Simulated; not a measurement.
SiNi₃ (Cu3Au type): measured values beside static-lattice DFT from the program (plane waves, PAW), each functional on its own relaxed cell.

Basis and source of the measured values:
- a, V: temperature not stated; as given in Metallic Nickel Silicides: Experiments and Theory for NiSi and First Principles Calculations for Other Phases, arXiv:1602.05840

```tsv
quantity	measured	PBE	r²SCAN
a (Å)	3.510	3.506	?
V (Å³/atom)	10.81	10.78	?
```

Some entries are withheld; supply them.


- a (Å), r²SCAN: 3.466
- V (Å³/atom), r²SCAN: 10.41

Where the basis is not the static lattice, differences also hold thermal and zero-point effects, which the calculations leave out.

All cells were relaxed under the symmetry of their starts (and spin orders); stability against distortions was not tested throughout. Rows with no word on spin ran without spin polarisation.

Potentials: the earlier of the program's two PAW sets. The files were generated under PBE; for other functionals the program regenerates the frozen cores, and for LDA and PBEsol the local potential too.

The program is a plane-wave DFT code.
